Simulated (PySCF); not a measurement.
# S2F2 (Difluorodisulfane): M06-2X/STO-3G

What is the vertical singlet–triplet gap of S2F2 (Difluorodisulfane) at M06-2X/STO-3G? The job is set up through a Python script.

The results are computed with PySCF 2.14.0.

13 further runs of the same task are left out: 4 that didn't finish, 9 set aside as unsound or not needed.

## (1) Starting point

S2F2 has 4 atoms, charge 0, and is taken as a singlet. As SMILES, `FSSF`. The shape is that of a PBE0-D4/def2-TZVP optimisation.

Bond lengths: F1–S2 1.631 Å, S2–S3 1.890 Å, S3–F4 1.631 Å. Angles: F1–S2–S3 108.6°, S2–S3–F4 108.6°.

## (2) The energy at M06-2X/STO-3G

The input, calc.py:

```python
from pyscf import gto, dft

mol = gto.M(
    atom='F -1.783750 -0.199930 -0.621590; S -0.467670 0.764150 -0.632370; S 1.044990 -0.276390 -0.184720; F 1.206410 -0.287820 1.438680',
    basis='sto-3g',
    verbose=4,
    max_memory=1860,
)

ks = dft.RKS(mol)
ks.xc = 'm06-2x'
ks.grids.level = 5
ks.conv_tol = 1e-10
ks.kernel()
if not ks.converged:
    ks = ks.newton().run(ks.mo_coeff, ks.mo_occ)

e_tot = ks.e_tot
print('E(%s) = %.9f' % ('M06-2X', e_tot))
```

Command:

```
$ OMP_NUM_THREADS=1 python calc.py
```

The program printed:

```text
PySCF version 2.14.0

[INPUT] num. atoms = 4
[INPUT] num. electrons = 50
[INPUT] charge = 0
[INPUT] spin (= nelec alpha-beta = 2S) = 0
[INPUT] symmetry False subgroup None
[INPUT] Mole.unit = angstrom
[INPUT] Symbol           X                Y                Z      unit          X                Y                Z       unit  Magmom
[INPUT]  1 F     -1.783750000000  -0.199930000000  -0.621590000000 AA   -3.370798974693  -0.377812944084  -1.174634861768 Bohr   0.0
[INPUT]  2 S     -0.467670000000   0.764150000000  -0.632370000000 AA   -0.883768216675   1.444034218086  -1.195006109391 Bohr   0.0
[INPUT]  3 S      1.044990000000  -0.276390000000  -0.184720000000 AA    1.974744902909  -0.522301403569  -0.349070209730 Bohr   0.0
[INPUT]  4 F      1.206410000000  -0.287820000000   1.438680000000 AA    2.279784493937  -0.543900973172   2.718711180889 Bohr   0.0

nuclear repulsion = 230.128319222508
number of shells = 16
number of NR pGTOs = 84
number of NR cGTOs = 28
basis = sto-3g
ecp = {}

******** <class 'pyscf.dft.rks.RKS'> ********
method = RKS
initial guess = minao
damping factor = 0
level_shift factor = 0
DIIS = <class 'pyscf.scf.diis.CDIIS'>
diis_start_cycle = 1
diis_space = 8
diis_damp = 0
SCF conv_tol = 1e-10
SCF conv_tol_grad = None
SCF max_cycles = 50
direct_scf = True
direct_scf_tol = 1e-13
XC library pyscf.dft.libxc version 7.0.0
    S. Lehtola, C. Steigemann, M. J.T. Oliveira, and M. A.L. Marques.,  SoftwareX 7, 1–5 (2018)
XC functionals = m06-2x
    Y. Zhao and D. G. Truhlar.,  Theor. Chem. Acc. 120, 215 (2008)
    Y. Zhao and D. G. Truhlar.,  Theor. Chem. Acc. 120, 215 (2008)
radial grids:
    Treutler-Ahlrichs [JCP 102, 346 (1995); DOI:10.1063/1.469408] (M4) radial grids

becke partition: Becke, JCP 88, 2547 (1988); DOI:10.1063/1.454033
pruning grids: <function nwchem_prune>
grids dens level: 5
symmetrized grids: False
atomic radii adjust function: <function treutler_atomic_radii_adjust>
small_rho_cutoff = 0
Set gradient conv threshold to 1e-05
Initial guess from minao.
tot grids = 173856
init E= -984.412035748765
  HOMO = -0.292494560161255  LUMO = -0.0116905241969308  gap/eV = 7.64107
cycle= 1 E= -984.163754501649  delta_E= 0.248  |g|= 0.463  |ddm|= 3.18
  HOMO = -0.133645962415777  LUMO = 0.167690994197599  gap/eV = 8.19980
cycle= 2 E= -984.19599586422  delta_E= -0.0322  |g|= 0.461  |ddm|= 1.74
  HOMO = -0.189230917374399  LUMO = 0.209147536341655  gap/eV = 10.84043
cycle= 3 E= -984.280957223  delta_E= -0.085  |g|= 0.0182  |ddm|= 0.771
  HOMO = -0.190224323622082  LUMO = 0.215230184337154  gap/eV = 11.03298
cycle= 4 E= -984.281252489802  delta_E= -0.000295  |g|= 0.00205  |ddm|= 0.0694
  HOMO = -0.190236369750452  LUMO = 0.214598545853471  gap/eV = 11.01612
cycle= 5 E= -984.28125822567  delta_E= -5.74e-06  |g|= 0.000159  |ddm|= 0.0114
  HOMO = -0.190272628617455  LUMO = 0.214535385396154  gap/eV = 11.01539
cycle= 6 E= -984.28125825787  delta_E= -3.22e-08  |g|= 2.07e-05  |ddm|= 0.000868
  HOMO = -0.19027270669841  LUMO = 0.21453453296923  gap/eV = 11.01537
cycle= 7 E= -984.281258258497  delta_E= -6.28e-10  |g|= 5.11e-06  |ddm|= 0.000114
  HOMO = -0.190272412206008  LUMO = 0.214535467960552  gap/eV = 11.01538
cycle= 8 E= -984.281258258536  delta_E= -3.87e-11  |g|= 9.02e-07  |ddm|= 3.16e-05
  HOMO = -0.190272420195935  LUMO = 0.214535433090334  gap/eV = 11.01538
Extra cycle  E= -984.281258258536  delta_E=    0  |g|= 4.69e-07  |ddm|= 3.46e-06
converged SCF energy = -984.281258258536
E(M06-2X) = -984.281258259
```

Wall time 5.7 s (1 thread of Arm Neoverse V1, shared host); peak memory 0.24 GiB.

## (3) The triplet

The input, input.py:

```python
from pyscf import gto, dft

mol = gto.M(
    atom='''
F     -1.783750    -0.199930    -0.621590
S     -0.467670     0.764150    -0.632370
S      1.044990    -0.276390    -0.184720
F      1.206410    -0.287820     1.438680
''',
    charge=0,
    verbose=3,
    max_memory=1860,
    basis='sto-3g',
    spin=2,
)

mf = dft.UKS(mol, xc='m06-2x')
mf.grids.level = 5
mf.conv_tol = 1e-10
mf.kernel()
if not mf.converged:
    mf = mf.newton().run(mf.mo_coeff, mf.mo_occ)

e_final = mf.e_tot
print('E(%s) = %.9f' % ('M06-2X', e_final))
```

Command:

```
$ OMP_NUM_THREADS=1 python input.py
```

The program printed:

```text
WARN: HOMO -0.0116905241969333 >= LUMO -0.29249456016126

WARN: HOMO 0.092707854445744 >= LUMO 0.00320050382475795

WARN: HOMO 0.0580193884991633 >= LUMO -0.0154508522655867

WARN: HOMO 0.0505285105260211 >= LUMO -0.000350953380678198

WARN: HOMO 0.0488425457380022 >= LUMO -0.000601819078810073

WARN: HOMO 0.0489273521002463 >= LUMO -0.000509204783337713

WARN: HOMO 0.049794556211713 >= LUMO 3.37198584384191e-05

WARN: HOMO 0.0500497521797416 >= LUMO 0.000247629375717207

WARN: HOMO 0.050204134560576 >= LUMO 0.000235078879752715

WARN: HOMO 0.0502853681325063 >= LUMO 0.000200263951429358

WARN: HOMO 0.0504170484519968 >= LUMO 0.000196651312822205

WARN: HOMO 0.0503543203514091 >= LUMO 0.000189417430150884

WARN: HOMO 0.0503724755540496 >= LUMO 0.000185357098287209

WARN: HOMO 0.0503648556344679 >= LUMO 0.0001818642385365

WARN: HOMO 0.0503608433370075 >= LUMO 0.000181922453660055

WARN: HOMO 0.0503600651596899 >= LUMO 0.000181935797405164

WARN: HOMO 0.0503600758763553 >= LUMO 0.000181659011930402

WARN: HOMO 0.0503597891882455 >= LUMO 0.000181839875929568

WARN: HOMO 0.0503596720823407 >= LUMO 0.000181850257972571

converged SCF energy = -984.052441627143  <S^2> = 2.0152286  2S+1 = 3.0101353
E(M06-2X) = -984.052441627
```

Wall time 17 s (1 thread of Arm Neoverse V1, shared host); peak memory 0.25 GiB.

## (4) Results

At M06-2X/STO-3G:

| quantity | value |
| --- | --- |
| singlet: total energy | -984.28126 Eh |
| singlet: dipole moment | 0.31 D |
| singlet: HOMO energy | -5.18 eV |
| singlet: LUMO energy | 5.84 eV |
| singlet: HOMO–LUMO gap | 11.02 eV |
| triplet: total energy | -984.05244 Eh |
| triplet: dipole moment | 0.64 D |
| triplet: ⟨S²⟩ | 2.015 |
| vertical energy of the triplet above the singlet | 6.226 eV |

In words: At this shape the triplet lies 6.23 eV (144 kcal/mol) above the singlet. In a minimal basis such a difference can be off by several eV, whatever the method.
